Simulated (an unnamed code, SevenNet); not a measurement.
Rock-salt BaO: properties by level of theory

Reference values: lattice constant a 5.54 Å (measured, 300 K, not corrected to a static lattice; as tabulated in Santana et al. (2016), arXiv:1608.06321); bulk modulus 74.1 GPa (measured, 300 K, not corrected to a static lattice; as tabulated in Santana et al. (2016), arXiv:1608.06321); elastic constant C11 126 GPa (measured, temperature not stated, not corrected to a static lattice; as tabulated in Oses et al. (2018), arXiv:1811.08464); elastic constant C44 33.7 GPa (measured, temperature not stated, no zero-point or thermal correction; as tabulated in Oses et al. (2018), arXiv:1811.08464).

```tsv
level (code)	lattice constant a (Å)	bulk modulus (GPa)	elastic constant C11 (GPa)	elastic constant C44 (GPa)	polycrystal shear modulus (GPa)
SevenNet-l3i5	5.612	68.9	117	34.4	35.0
PBEsol (unnamed code)	5.490	77.8	135	34.3	37.6
B3LYP (VWN-RPA form) (unnamed code)	5.600	70.5	115	38.9	36.7
```

Differences from the reference values (errors of the level alone only where the reference is corrected to a static lattice):

```json
[
 {"level": "SevenNet-l3i5", "lattice constant a (%)": "+1.30", "bulk modulus (%)": "-7.0", "elastic constant C11 (%)": "-7.1", "elastic constant C44 (%)": "+2.1"},
 {"level": "PBEsol", "lattice constant a (%)": "-0.90", "bulk modulus (%)": "+5.0", "elastic constant C11 (%)": "+7.1", "elastic constant C44 (%)": "+1.8"},
 {"level": "B3LYP (VWN-RPA form)", "lattice constant a (%)": "+1.08", "bulk modulus (%)": "-4.9", "elastic constant C11 (%)": "-8.7", "elastic constant C44 (%)": "+15.4"}
]
```

Nearest: lattice constant a, not ranked (reference at room or unstated temperature); bulk modulus, not ranked (reference at room or unstated temperature); elastic constant C11, not ranked (reference at room or unstated temperature); elastic constant C44, not ranked (reference at room or unstated temperature).

Machine-learned potentials (SevenNet-l3i5) are trained on DFT data: a solid inside that data is no test of them.

The unnamed code's density-functional and Hartree–Fock values are scalar-relativistic unless marked +SOC, with PAW data made under PBE.

Differences are worked out from the printed values.

Static lattice: no zero-point or thermal effects.

The unnamed code is a program for electronic structure.
